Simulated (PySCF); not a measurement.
**How well do the runs reproduce experiment for C2HF3?**

**Experimental background.**

From NIST CCCBDB Release 22 (SRD 101), experimental dipoles, for the gas: dipole moment (microwave Stark effect) 1.4 D.

How close the calculation comes is told at the end.

Species: C₂HF₃.
Atom-mapped SMILES: `[F:1][CH:2]=[C:3]([F:4])[F:5]` (hydrogens: H6 on C2)

Cartesian coordinates in Å at the GFN2-xTB level; atoms count from 1:
```xyz
6
C2HF3 angstrom
F      1.4948    0.9631    0.1537
C      0.6870   -0.0926    0.0532
C     -0.6253    0.0341   -0.0568
F     -1.3134    1.1591   -0.0835
F     -1.4283   -1.0145   -0.1574
H      1.1883   -1.0471    0.0693
```

Runs made with PySCF (gas phase, on this GFN2-xTB geometry; no spin–orbit coupling):

| level | job | basis functions | wall time |
| --- | --- | --- | --- |
| PBE0/pcSseg-1 | shieldings, charges and field gradients | 90 | 4.4 s |
| B3LYP/pcJ-1 | spin–spin couplings from 6 perturbed nuclei | 145 | 12 s |

Hardware: an Arm Neoverse V1 with one thread, no GPU, on a shared host.

Results beside the measurements:

**Dipole moment.** Measured: 1.4 D (NIST CCCBDB Release 22 (SRD 101), experimental dipoles).

| level | computed (D) | computed − measured (D) | % (from the printed values) |
| --- | --- | --- | --- |
| PBE0/pcSseg-1 | 1.26 | -0.14 | -10 |
| B3LYP/pcJ-1 | 1.27 | -0.13 | -9 |

Closest is B3LYP/pcJ-1 (-0.13 D), furthest PBE0/pcSseg-1 (-0.14 D); one molecule doesn't rank methods. The computed dipoles belong to one fixed geometry; measured ones are averaged over vibrations unless marked μe. Magnitudes are compared, not signs.

No measured geometry was used, and the causes of the misses weren't examined.
